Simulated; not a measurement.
**AlH₄ (doublet): wave-function methods side by side at distance Al1–H5 = 3.594 Å, 6-31G**

How much of the correlation energy of AlH₄ (doublet) does each wave-function method recover here?

Computed with an electronic-structure code, Gaussian basis. Level: 6-31G, core rule «outside noble gas», up to 5 orbitals frozen.

The runs, in order: UHF; CCSD(T) on ROHF; CCSD(T) on UHF; BCCD(T) on ROHF; CISD; CCSDT(Q) on ROHF; CCSDT(Q) on UHF; CCSDTQ on ROHF; CCSDTQ on UHF; CASSCF and MRCISD+Q, 3 electrons in 3 orbitals; CASSCF and NEVPT2, 3 electrons in 3 orbitals; CASSCF and MRCISD+Q, 7 electrons in 8 orbitals; CASSCF and NEVPT2, 7 electrons in 8 orbitals; Full CI.

32 further runs of the same task are left out: 8 for a known fault of the program, 2 for a mislabelled method, 17 that didn't finish, 5 set aside as unsound or not needed.

## (1) What is computed

The geometry derives from a PBE0/def2-TZVP stationary point (not a proven minimum). One bond is set to the value named and the two fragments are kept rigid.

5 atoms, charge 0, spin multiplicity 2.

Atoms are counted from 1 here; the program's logs count them from 0.

Bond lengths: Al1–H4 1.595 Å, H2–H3 0.766 Å.

In the tables R marks a restricted open-shell determinant and U an unrestricted one; 'valence' is the active space of 7 electrons in 8 orbitals; 'pair' is the active space of 3 electrons in 3 orbitals; energies count from the table's Hartree-Fock row.

## (2) UHF

The input, in.yaml:

```yaml
crystal:
  periodic: [false, false, false]
  atoms:
    - {symbol: Al, position_ang: [-0.092332, 0.056338, -0.130060]}
    - {symbol: H, position_ang: [0.416257, 0.057993, 1.988480]}
    - {symbol: H, position_ang: [-0.349531, 0.047285, 1.959097]}
    - {symbol: H, position_ang: [0.700836, 1.439501, -0.186089]}
    - {symbol: H, position_ang: [1.704079, -3.052889, -0.279908]}
basis:
  gaussian: {orbitals: 6-31G}
magnetization: {spin_polarized: true, initial_magnetization: 1}
hamiltonian: {xc: hf}
output: {orbitals: {seedname: orbitals}}
```

Command:

```sh
$ dft run in.yaml --threads 1 --pin off --events-out ev --progress --plain --max-ram 2393MiB
```

The program printed:

```text
Functional definition: HF
  name "HF"
  cite "Fock, Z. Phys. 61, 126 (1930) doi:10.1007/BF01340294"
  parent pbe
  exchange = exact_x
  correlation = 0
267 factors; integrals over basis functions are off by at most 1.1e-3 eV
mean field evaluation 1: about -6636.9108 eV, gradient 9.2e0 eV
mean field evaluation 2: about -6636.9105 eV, gradient 9.2e0 eV
mean field evaluation 4: about -6639.7332 eV, gradient 3.6e0 eV
mean field evaluation 8: about -6640.3171 eV, gradient 3.0e-1 eV
mean field evaluation 16: about -6640.3401 eV, gradient 4.0e-5 eV
mean field evaluation 32: about -6634.4247 eV, gradient 6.3e0 eV
mean field evaluation 64: about -6638.8752 eV, gradient 1.2e-1 eV
mean field -6640.34009301 eV, -244.0279974338 hartree, gradient 4.0e-5 eV, S^2 1.066318; 3 other end points of the search recorded, 0 dependent functions left out
reference -6640.34009301 eV, -244.0279974338 hartree; 9, 8 occupied and 12, 13 virtual orbitals, 267 factors
Total energy: -6640.34009301 eV, -244.0279974338 hartree
```

Run time: 0.15 s. Hardware: 1 thread of Arm Neoverse V2, shared host.

From the report: ⟨S²⟩ of the determinant 1.066 (pure doublet: 0.75).

## (3) CCSD(T) on ROHF

in.yaml, as its differences from that of step 2:

```diff
@@ -10,4 +10,4 @@
   gaussian: {orbitals: 6-31G}
-magnetization: {spin_polarized: true, initial_magnetization: 1}
-hamiltonian: {xc: hf}
-output: {orbitals: {seedname: orbitals}}
+magnetization: {spin_polarized: false, initial_magnetization: 1}
+correlation: {method: ccsd_t, electrons: outside_noble_gas}
+output: {forces: true}
```

The command is unchanged.

The program printed, cut to the lines that bear on the results:

```text
Functional definition: HF
  name "HF"
  cite "Fock, Z. Phys. 61, 126 (1930) doi:10.1007/BF01340294"
  parent pbe
[...]
267 factors; integrals over basis functions are off by at most 1.1e-3 eV
[...]
mean field -6640.25628784 eV, -244.0249176506 hartree, gradient 3.1e-6 eV, S^2 0.750000; 1 other end points of the search recorded, 0 dependent functions left out
[...]
5 core orbitals not correlated: weight in the atoms' cores, before any rotation towards them, 1.000 or more for the frozen orbitals, at most 0.000 for the correlated occupied ones
reference -6640.25628784 eV, -244.0249176506 hartree; 4, 3 occupied and 12, 13 virtual orbitals, 267 factors
second order -1.29335194 eV of doubles, -0.00172864 eV of singles
cycle   1  -1.69130654 eV  change   -4.0e-1 eV  update   6.7e-2
[...]
cycle  18  -1.94257041 eV  change    4.3e-6 eV  update   3.3e-6
perturbative correction -0.01393801 eV, -0.0005122124 hartree
[...]
Total energy: -6642.21279625 eV, -244.0968180088 hartree
Atom 0 at    -0.092332     0.056338    -0.130060 Å, force    -1.030369    -1.314325    -1.751603 eV/Å
Atom 1 at     0.416257     0.057993     1.988480 Å, force    -0.535089     0.348444     0.744679 eV/Å
Atom 2 at    -0.349531     0.047285     1.959097 Å, force     0.799650    -0.100508     0.653830 eV/Å
Atom 3 at     0.700836     1.439501    -0.186089 Å, force     0.769235     1.048814     0.349336 eV/Å
Atom 4 at     1.704079    -3.052889    -0.279908 Å, force    -0.003428     0.017575     0.003759 eV/Å
Dipole moment:     0.092019     0.086874     0.345494 e Å
```

Run time: 0.48 s. Hardware: 1 thread of Arm Neoverse V2, shared host.

From the report: correlation -1.9565 eV; T1 0.021; largest double amplitude 0.11.

## (4) CCSD(T) on UHF

in.yaml, as its differences from that of step 3:

```diff
@@ -10,3 +10,3 @@
   gaussian: {orbitals: 6-31G}
-magnetization: {spin_polarized: false, initial_magnetization: 1}
+magnetization: {spin_polarized: true, initial_magnetization: 1}
 correlation: {method: ccsd_t, electrons: outside_noble_gas}
```

Launched as before.

The program printed, cut to the lines that bear on the results:

```text
Functional definition: HF
  name "HF"
  cite "Fock, Z. Phys. 61, 126 (1930) doi:10.1007/BF01340294"
  parent pbe
[...]
267 factors; integrals over basis functions are off by at most 1.1e-3 eV
[...]
mean field -6640.34009301 eV, -244.0279974338 hartree, gradient 1.2e-6 eV, S^2 1.066315; 13 other end points of the search recorded, 0 dependent functions left out
determinant -6640.34009301 eV, -244.0279974338 hartree, with singles and doubles -6642.18896267 eV, -244.0959421406 hartree
determinant -6640.26288006 eV, -244.0251599103 hartree, with singles and doubles -6642.17830305 eV, -244.0955504069 hartree
determinant -6639.73106700 eV, -244.0056161409 hartree, with singles and doubles -6641.24144449 eV, -244.0611214899 hartree
determinant -6638.87478420 eV, -243.9741483286 hartree, with singles and doubles -6640.85827487 eV, -244.0470402662 hartree
[...]
reference -6640.34009301 eV, -244.0279974338 hartree; 4, 3 occupied and 12, 13 virtual orbitals, 267 factors
second order -1.16427898 eV of doubles, -0.00000000 eV of singles
cycle   1  -1.85803856 eV  change   -3.0e-6 eV  update   3.7e-6
[...]
cycle   5  -1.85803681 eV  change    4.2e-7 eV  update   6.1e-7
perturbative correction -0.01402416 eV, -0.0005153784 hartree
[...]
Total energy: -6642.21215397 eV, -244.0967944054 hartree
Atom 0 at    -0.092332     0.056338    -0.130060 Å, force    -1.029732    -1.317348    -1.753742 eV/Å
Atom 1 at     0.416257     0.057993     1.988480 Å, force    -0.536403     0.348405     0.745350 eV/Å
Atom 2 at    -0.349531     0.047285     1.959097 Å, force     0.801237    -0.100053     0.654675 eV/Å
Atom 3 at     0.700836     1.439501    -0.186089 Å, force     0.769422     1.049708     0.349893 eV/Å
Atom 4 at     1.704079    -3.052889    -0.279908 Å, force    -0.004524     0.019289     0.003824 eV/Å
Dipole moment:     0.091792     0.088213     0.345965 e Å
```

Run time: 0.93 s. Hardware: 1 thread of Arm Neoverse V2, shared host.

From the report: ⟨S²⟩ of the determinant 1.066 (pure doublet: 0.75); correlation -1.8721 eV; T1 0.082; largest double amplitude 0.12.

## (5) BCCD(T) on ROHF

in.yaml, as its differences from that of step 4:

```diff
@@ -10,4 +10,3 @@
   gaussian: {orbitals: 6-31G}
-magnetization: {spin_polarized: true, initial_magnetization: 1}
-correlation: {method: ccsd_t, electrons: outside_noble_gas}
-output: {forces: true}
+magnetization: {spin_polarized: false, initial_magnetization: 1}
+correlation: {method: bccd_t, electrons: outside_noble_gas}
```

The command is unchanged.

The program printed, cut to the lines that bear on the results:

```text
Functional definition: HF
  name "HF"
  cite "Fock, Z. Phys. 61, 126 (1930) doi:10.1007/BF01340294"
  parent pbe
[...]
267 factors; integrals over basis functions are off by at most 1.1e-3 eV
[...]
mean field -6640.25628784 eV, -244.0249176506 hartree, gradient 3.1e-6 eV, S^2 0.750000; 1 other end points of the search recorded, 0 dependent functions left out
[...]
5 core orbitals not correlated: weight in the atoms' cores, before any rotation towards them, 1.000 or more for the frozen orbitals, at most 0.000 for the correlated occupied ones
reference -6640.25628784 eV, -244.0249176506 hartree; 4, 3 occupied and 12, 13 virtual orbitals, 267 factors
second order -1.29335194 eV of doubles, -0.00172864 eV of singles
cycle   1  -1.69640017 eV  change   -4.0e-1 eV  update   6.7e-2
[...]
cycle  17  -1.94290275 eV  change    2.8e-6 eV  update   5.1e-6
perturbative correction -0.01373852 eV, -0.0005048812 hartree
Total energy: -6642.21292911 eV, -244.0968228911 hartree
```

Run time: 0.33 s. Hardware: 1 thread of Arm Neoverse V2, shared host.

From the report: correlation -1.9566 eV; largest double amplitude 0.11.

## (6) CISD

in.yaml, as its differences from that of step 5:

```diff
@@ -11,2 +11,2 @@
 magnetization: {spin_polarized: false, initial_magnetization: 1}
-correlation: {method: bccd_t, electrons: outside_noble_gas}
+correlation: {active_space: {ras: {orbitals: [3, 1, 12], electrons: 7, max_holes: 2, max_particles: 2}, fixed_orbitals: true}}
```

Launched as before.

The program printed:

```text
Functional definition: HF
  name "HF"
  cite "Fock, Z. Phys. 61, 126 (1930) doi:10.1007/BF01340294"
  parent pbe
  exchange = exact_x
  correlation = 0
267 factors; integrals over basis functions are off by at most 1.1e-3 eV
mean field evaluation 1: about -6636.6642 eV, gradient 1.1e1 eV
mean field evaluation 2: about -6636.6637 eV, gradient 1.1e1 eV
mean field evaluation 4: about -6639.5072 eV, gradient 4.1e0 eV
mean field evaluation 8: about -6640.2486 eV, gradient 7.2e-1 eV
mean field evaluation 16: about -6632.6333 eV, gradient 4.6e0 eV
mean field -6640.25628784 eV, -244.0249176506 hartree, gradient 3.1e-6 eV, S^2 0.750000; 1 other end points of the search recorded, 0 dependent functions left out
reference -6640.25628784 eV, -244.0249176506 hartree; 9, 8 occupied and 12, 13 virtual orbitals, 267 factors
state -6642.11213605 eV, -244.0931188144 hartree
Total energy: -6642.11213605 eV, -244.0931188144 hartree
```

It took 0.21 s on 1 thread of Arm Neoverse V2, shared host.

From the report: 3,616 determinants.

## (7) CCSDT(Q) on ROHF

in.yaml, as its differences from that of step 6:

```diff
@@ -11,2 +11,2 @@
 magnetization: {spin_polarized: false, initial_magnetization: 1}
-correlation: {active_space: {ras: {orbitals: [3, 1, 12], electrons: 7, max_holes: 2, max_particles: 2}, fixed_orbitals: true}}
+correlation: {method: ccsdt_q, electrons: outside_noble_gas}
```

Same command.

The program printed, cut to the lines that bear on the results:

```text
Functional definition: HF
  name "HF"
  cite "Fock, Z. Phys. 61, 126 (1930) doi:10.1007/BF01340294"
  parent pbe
[...]
453 factors; integrals over basis functions are off by at most 9.0e-8 eV
[...]
mean field -6640.25635598 eV, -244.0249201548 hartree, gradient 3.7e-6 eV, S^2 0.750000; 1 other end points of the search recorded, 0 dependent functions left out
[...]
5 core orbitals not correlated: weight in the atoms' cores, before any rotation towards them, 1.000 or more for the frozen orbitals, at most 0.000 for the correlated occupied ones
reference -6640.25635598 eV, -244.0249201548 hartree; 4, 3 occupied and 12, 13 virtual orbitals, 453 factors
second order -1.29340962 eV of doubles, -0.00172872 eV of singles
cycle   1  -1.69134103 eV  change   -4.0e-1 eV  update   6.8e-2
[...]
cycle  29  -1.96307179 eV  change    5.5e-7 eV  update   5.6e-7
perturbative correction -0.00118906 eV, -0.0000436971 hartree
Total energy: -6642.22061683 eV, -244.0971054097 hartree
```

Wall time 0.9 s (1 thread of Arm Neoverse V2, shared host).

From the report: correlation -1.9643 eV; T1 0.022; largest double amplitude 0.11.

## (8) CCSDT(Q) on UHF

in.yaml, as its differences from that of step 7:

```diff
@@ -10,3 +10,3 @@
   gaussian: {orbitals: 6-31G}
-magnetization: {spin_polarized: false, initial_magnetization: 1}
+magnetization: {spin_polarized: true, initial_magnetization: 1}
 correlation: {method: ccsdt_q, electrons: outside_noble_gas}
```

Launched as before.

The program printed, cut to the lines that bear on the results:

```text
Functional definition: HF
  name "HF"
  cite "Fock, Z. Phys. 61, 126 (1930) doi:10.1007/BF01340294"
  parent pbe
[...]
453 factors; integrals over basis functions are off by at most 9.0e-8 eV
[...]
mean field -6640.34016560 eV, -244.0280001015 hartree, gradient 1.1e-6 eV, S^2 1.066329; 11 other end points of the search recorded, 0 dependent functions left out
determinant -6640.34016560 eV, -244.0280001015 hartree, with singles and doubles -6642.18905680 eV, -244.0959456000 hartree
determinant -6640.26295830 eV, -244.0251627855 hartree, with singles and doubles -6642.17840324 eV, -244.0955540887 hartree
determinant -6639.73114791 eV, -244.0056191141 hartree, with singles and doubles -6641.24152772 eV, -244.0611245483 hartree
determinant -6638.87486307 eV, -243.9741512268 hartree, with singles and doubles -6640.85837723 eV, -244.0470440276 hartree
[...]
determinant -6640.26295830 eV, -244.0251627855 hartree, with singles and doubles -6642.19678754 eV, -244.0962296993 hartree
determinant -6640.25252815 eV, -244.0247794847 hartree, with singles and doubles -6642.19203845 eV, -244.0960551737 hartree
determinant -6640.25252815 eV, -244.0247794847 hartree, with singles and doubles -6642.19855664 eV, -244.0962947125 hartree
5 core orbitals not correlated: weight in the atoms' cores, before any rotation towards them, 1.000 or more for the frozen orbitals, at most 0.000 for the correlated occupied ones
reference -6640.34016560 eV, -244.0280001015 hartree; 4, 3 occupied and 12, 13 virtual orbitals, 453 factors
second order -1.16432307 eV of doubles, -0.00000000 eV of singles
cycle   1  -1.51954267 eV  change   -3.6e-1 eV  update   6.3e-2
[...]
cycle  29  -1.87919178 eV  change   -1.9e-7 eV  update   7.4e-7
perturbative correction -0.00108242 eV, -0.0000397780 hartree
Total energy: -6642.22043980 eV, -244.0970989039 hartree
```

It took 1.7 s on 1 thread of Arm Neoverse V2, shared host.

From the report: ⟨S²⟩ of the determinant 1.066 (pure doublet: 0.75); correlation -1.8803 eV; T1 0.082; largest double amplitude 0.12.

## (9) CCSDTQ on ROHF

in.yaml, as its differences from that of step 8:

```diff
@@ -10,3 +10,3 @@
   gaussian: {orbitals: 6-31G}
-magnetization: {spin_polarized: true, initial_magnetization: 1}
-correlation: {method: ccsdt_q, electrons: outside_noble_gas}
+magnetization: {spin_polarized: false, initial_magnetization: 1}
+correlation: {method: ccsdtq, electrons: outside_noble_gas}
```

Launched as before.

The program printed, cut to the lines that bear on the results:

```text
Functional definition: HF
  name "HF"
  cite "Fock, Z. Phys. 61, 126 (1930) doi:10.1007/BF01340294"
  parent pbe
[...]
453 factors; integrals over basis functions are off by at most 9.0e-8 eV
[...]
mean field -6640.25635598 eV, -244.0249201548 hartree, gradient 3.7e-6 eV, S^2 0.750000; 1 other end points of the search recorded, 0 dependent functions left out
[...]
5 core orbitals not correlated: weight in the atoms' cores, before any rotation towards them, 1.000 or more for the frozen orbitals, at most 0.000 for the correlated occupied ones
reference -6640.25635598 eV, -244.0249201548 hartree; 4, 3 occupied and 12, 13 virtual orbitals, 453 factors
second order -1.29340962 eV of doubles, -0.00172872 eV of singles
cycle   1  -1.69134103 eV  change   -4.0e-1 eV  update   6.8e-2
[...]
cycle  30  -1.96479743 eV  change    3.2e-7 eV  update   4.9e-7
Total energy: -6642.22115340 eV, -244.0971251284 hartree
```

Wall time 12 s (1 thread of Arm Neoverse V2, shared host).

From the report: correlation -1.9648 eV; T1 0.023; largest double amplitude 0.11.

## (10) CCSDTQ on UHF

in.yaml, as its differences from that of step 9:

```diff
@@ -10,3 +10,3 @@
   gaussian: {orbitals: 6-31G}
-magnetization: {spin_polarized: false, initial_magnetization: 1}
+magnetization: {spin_polarized: true, initial_magnetization: 1}
 correlation: {method: ccsdtq, electrons: outside_noble_gas}
```

Launched as before.

The program printed, cut to the lines that bear on the results:

```text
Functional definition: HF
  name "HF"
  cite "Fock, Z. Phys. 61, 126 (1930) doi:10.1007/BF01340294"
  parent pbe
[...]
453 factors; integrals over basis functions are off by at most 9.0e-8 eV
[...]
mean field -6640.34016560 eV, -244.0280001015 hartree, gradient 1.1e-6 eV, S^2 1.066329; 11 other end points of the search recorded, 0 dependent functions left out
determinant -6640.34016560 eV, -244.0280001015 hartree, with singles and doubles -6642.18905680 eV, -244.0959456000 hartree
determinant -6640.26295830 eV, -244.0251627855 hartree, with singles and doubles -6642.17840324 eV, -244.0955540887 hartree
determinant -6639.73114791 eV, -244.0056191141 hartree, with singles and doubles -6641.24152772 eV, -244.0611245483 hartree
determinant -6638.87486307 eV, -243.9741512268 hartree, with singles and doubles -6640.85837723 eV, -244.0470440276 hartree
[...]
determinant -6640.34016560 eV, -244.0280001015 hartree, with singles and doubles -6642.19821636 eV, -244.0962822075 hartree
determinant -6640.26295830 eV, -244.0251627855 hartree, with singles and doubles -6642.19678754 eV, -244.0962296993 hartree
determinant -6640.25252815 eV, -244.0247794847 hartree, with singles and doubles -6642.19203845 eV, -244.0960551737 hartree
determinant -6640.25252815 eV, -244.0247794847 hartree, with singles and doubles -6642.19855664 eV, -244.0962947125 hartree
5 core orbitals not correlated: weight in the atoms' cores, before any rotation towards them, 1.000 or more for the frozen orbitals, at most 0.000 for the correlated occupied ones
reference -6640.34016560 eV, -244.0280001015 hartree; 4, 3 occupied and 12, 13 virtual orbitals, 453 factors
second order -1.16432307 eV of doubles, -0.00000000 eV of singles
cycle   1  -1.51954267 eV  change   -3.6e-1 eV  update   6.3e-2
[...]
cycle  29  -1.88096846 eV  change    2.4e-7 eV  update   7.6e-7
Total energy: -6642.22113405 eV, -244.0971244173 hartree
```

Run time: 14 s. Hardware: 1 thread of Arm Neoverse V2, shared host.

From the report: ⟨S²⟩ of the determinant 1.066 (pure doublet: 0.75); correlation -1.8810 eV; T1 0.083; largest double amplitude 0.12.

## (11) CASSCF and MRCISD+Q, 3 electrons in 3 orbitals

in.yaml, as its differences from that of step 10:

```diff
@@ -10,3 +10,3 @@
   gaussian: {orbitals: 6-31G}
-magnetization: {spin_polarized: true, initial_magnetization: 1}
-correlation: {method: ccsdtq, electrons: outside_noble_gas}
+magnetization: {spin_polarized: false, initial_magnetization: 1}
+correlation: {method: fic_mrcisd_q, electrons: outside_noble_gas, active_space: {window: {electrons: 3, orbitals: 3}}}
```

The command is unchanged.

The program printed, cut to the lines that bear on the results:

```text
Functional definition: HF
  name "HF"
  cite "Fock, Z. Phys. 61, 126 (1930) doi:10.1007/BF01340294"
  parent pbe
[...]
267 factors; integrals over basis functions are off by at most 1.1e-3 eV
[...]
mean field -6640.25628784 eV, -244.0249176506 hartree, gradient 3.1e-6 eV, S^2 0.750000; 1 other end points of the search recorded, 0 dependent functions left out
reference -6640.25628784 eV, -244.0249176506 hartree; 9, 8 occupied and 12, 13 virtual orbitals, 267 factors
state -6640.79998313 eV, -244.0448980840 hartree
contracted CI cycle   1: correlation 0.00000000 eV, 0.0000000000 hartree, residual 6.57e0 eV
contracted CI cycle   2: correlation -1.26609876 eV, -0.0465282712 hartree, residual 1.44e0 eV
contracted CI cycle   3: correlation -1.34044316 eV, -0.0492603774 hartree, residual 6.13e-1 eV
contracted CI cycle   4: correlation -1.35116711 eV, -0.0496544756 hartree, residual 2.68e-1 eV
[...]
contracted CI cycle   2: correlation -1.46408265 eV, -0.0538040450 hartree, residual 1.49e0 eV
contracted CI cycle   3: correlation -1.53760432 eV, -0.0565059164 hartree, residual 5.25e-1 eV
contracted CI cycle   4: correlation -1.54700734 eV, -0.0568514711 hartree, residual 2.05e-1 eV
contracted CI cycle   5: correlation -1.54852448 eV, -0.0569072249 hartree, residual 7.44e-2 eV
contracted CI cycle   6: correlation -1.54871567 eV, -0.0569142512 hartree, residual 3.03e-2 eV
contracted CI cycle   7: correlation -1.54874065 eV, -0.0569151692 hartree, residual 1.08e-2 eV
contracted CI cycle   8: correlation -1.54874393 eV, -0.0569152896 hartree, residual 3.61e-3 eV
contracted CI cycle   9: correlation -1.54874431 eV, -0.0569153036 hartree, residual 1.25e-3 eV
state -6640.60399881 eV, -244.0376957933 hartree; corrected -6642.23079715 eV, -244.0974795297 hartree
state -6640.79998313 eV, -244.0448980840 hartree; corrected -6642.24765739 eV, -244.0980991320 hartree
Total energy: -6642.24765739 eV, -244.0980991320 hartree
```

Wall time 0.33 s (1 thread of Arm Neoverse V2, shared host).

From the report: 9 determinants; active occupations 1.97, 1.00, 0.03.

(Continued in part 2 of 2.)
